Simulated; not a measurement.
Ge:
```yaml
crystal:
  lattice:
    - [0.00000, 2.83788, 2.83788]
    - [2.83788, 0.00000, 2.83788]
    - [2.83788, 2.83788, 0.00000]
  atoms:
    - { symbol: Ge, position: [0.50000, 0.50000, 0.50000] }
    - { symbol: Ge, position: [0.75000, 0.75000, 0.75000] }
```

Relaxed with PBEsol. Special points in fractions of this cell's reciprocal vectors: Γ (0.000, 0.000, 0.000); X (0.500, 0.000, 0.500); U (0.625, 0.250, 0.625); K (0.375, 0.375, 0.750); L (0.500, 0.500, 0.500); W (0.500, 0.250, 0.750).

### Question
List the band energies nearest the Fermi level at these points for PBEsol in a plane-wave PAW code.

### Answer
In eV from the Fermi level; about four levels below and three above (degenerate sets whole), none deeper than 8.9 eV; points with the same levels are listed once.

```tsv
k	below	above
Γ	-0.12 -0.01 -0.01 -0.01	2.51 2.51 2.51
X	-8.88 -8.88 -3.07 -3.07	0.66 0.66 9.39 9.39
U	-8.29 -4.33 -2.63	1.07 3.99 7.08
L	-7.59 -1.41 -1.41	0.08 3.68 3.68
W	-8.78 -8.78 -3.90 -3.90	4.23 4.23 4.61 4.61
```

Space group Fd-3m (diamond). The cell was relaxed with PBEsol under the symmetry of its start. The measured gap is 0.79 eV (static lattice; measured zero-point renormalisation of 52 meV added back; as given in Anna Miglio, Véronique Brousseau-Couture, Emile Godbout et al., npj Computational Materials (2020), arXiv:2011.12765), which this level misses. The Fermi level of a semimetal is unsure by some 0.05 eV on such meshes. Spin–orbit coupling is left out wherever it is not named.

Potentials: the earlier of the program's two PAW sets. The files were generated under PBE; for other functionals the program regenerates the frozen cores, and for LDA and PBEsol the local potential too.
